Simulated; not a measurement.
### Question
TiSe2 (CdI2 type, P-3m1) is relaxed with plane-wave PAW PBE. What lattice parameters of the conventional cell result?

### Answer
a = 3.542 Å, c = 6.714 Å.

### Question
Give the free coordinates with the occupied sites.

### Answer
In one choice of origin and axes:

| atom | site | symmetry | x | y | z |
|---|---|---|---|---|---|
| Se | 2d | 3m. | 0.3333 | 0.6667 | 0.2305 |
| Ti | 1a | -3m. | 0.0000 | 0.0000 | 0.0000 |

### Question
Is it a metal or does it have a gap at this level?

### Answer
No gap at this level.

Measured, for comparison: a (Å) 3.536 [temperature not stated; as given in Torbjörn Björkman, The Journal of Chemical Physics (2014), arXiv:1406.2436] against 3.542; c (Å) 5.996 [temperature not stated; as given in Torbjörn Björkman, The Journal of Chemical Physics (2014), arXiv:1406.2436] against 6.714. The calculation is for a static lattice.

The PBE relaxation kept the symmetry of its start. No spin polarisation was allowed. A crystal of weakly bound layers computed without a dispersion correction: the cell and the soft elastic constants depend strongly on that. Spin–orbit coupling is left out wherever it is not named.

Potentials: the later of the program's two PAW sets.
